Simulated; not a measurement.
In PBE in a plane-wave PAW code, SnO$_{2}$ in the rutile structure (P4_2/mnm) relaxes to a = 4.827 Å, c = 3.238 Å. Sn has 6 nearest neighbours from 2.09 Å (octahedral); O has 3 nearest neighbours from 2.09 Å (trigonal planar). Against the elements it lies at -1.60 eV/atom, with no fitted shifts.

It is gapped at this level: 0.68 eV (direct). The valence maximum lies at Γ and the conduction minimum at Γ. The screened hybrid HSE06 puts the gap at 2.38 eV. Gap from PBE with spin–orbit coupling: 0.69 eV. Electrons at the band edge weigh 0.16, 0.17, 0.17 mₑ (principal values).

An equation-of-state fit gives a bulk modulus of 1650 kbar. The relaxed-ion elastic constants in GPa are C11 = 209, C12 = 140, C13 = 128, C33 = 376, C44 = 84.6, C66 = 177. The elastic constants imply a Debye temperature near 509 K. Perturbation theory gives ε∞ = 4.76 (xx = yy), 5.04 (zz). Letting the ions move raises it to ε0 = 14.0 (xx = yy), 10.9 (zz). Born charges are Sn +4.30, O -2.15 e. The phonon dispersion is stable (no imaginary branch). Without the LO–TO term the highest mode at Γ lies at 706 cm⁻¹. Bader charges are Sn +2.47, O -1.23 e.

Measured, for comparison: a (Å) 4.737 [room temperature; as given in Zenji Hiroi, Progress in Solid State Chemistry (2015), arXiv:1503.02262] against 4.827; c (Å) 3.186 [room temperature; as given in Zenji Hiroi, Progress in Solid State Chemistry (2015), arXiv:1503.02262] against 3.238; ε∞ 4.06 [temperature not stated; as given in Jiangang He, Cesare Franchini, Journal of Physics Condensed Matter (2017), arXiv:1706.08159] against 4.85. The calculation is for a static lattice.

Symmetry was held in the PBE relaxation. The references are the lowest solids computed at this level, not always the standard phases (solids in place of the gases). Scalar-relativistic: spin–orbit coupling is off unless named, which matters more the heavier the elements.

Potentials: the later of the program's two PAW sets.
